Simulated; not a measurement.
For zinc-blende ZnSe, PBEsol-D3(BJ) (PAW) gives:

```
Quantity                       Result
---------------------  --------------
lattice parameter a           5.575 Å
bulk modulus                 70.5 GPa
cohesive energy          3.26 eV/atom
enthalpy of formation  -0.605 eV/atom
```

Q: What does r²SCAN (PAW) give for the same quantities?

A: 
- lattice constant a: 5.665 Å (grows by 1.6 %)
- bulk modulus: 65.3 GPa (drops by 7.4 %)
- cohesive energy: 2.85 eV/atom (drops by 0.41 eV/atom)
- formation enthalpy: -0.851 eV/atom (moves by -0.246 eV/atom)

For comparison: lattice constant a 5.668 Å (measured, room temperature, not corrected to a static lattice; as tabulated in Albrecht et al. (1997), arXiv:cond-mat/9706128); bulk modulus 62.4 GPa (measured, temperature not stated, not corrected to a static lattice, our sources range from 62.4 to 69.3; as tabulated in Toher et al. (2017), arXiv:1611.05714); cohesive energy 2.67 eV/atom (measured, zero-point energy (9/8 kB θD) added and atomic spin-orbit splittings removed, spin-orbit-averaged atoms; as tabulated in Albrecht et al. (1997), arXiv:cond-mat/9706128); formation enthalpy -0.85 eV/atom (measured, 298 K, not corrected to a static lattice; as tabulated in Zhang et al. (2018), doi:10.1038/s41524-018-0065-z).

Changes are worked out from the printed values.

Unless a cell is named, each level is at its own relaxed cell (PBEsol-D3(BJ) 21.66, r²SCAN 22.73 Å³/atom).

The program's density-functional and Hartree–Fock values are scalar-relativistic unless marked +SOC, with PAW data made under PBE.
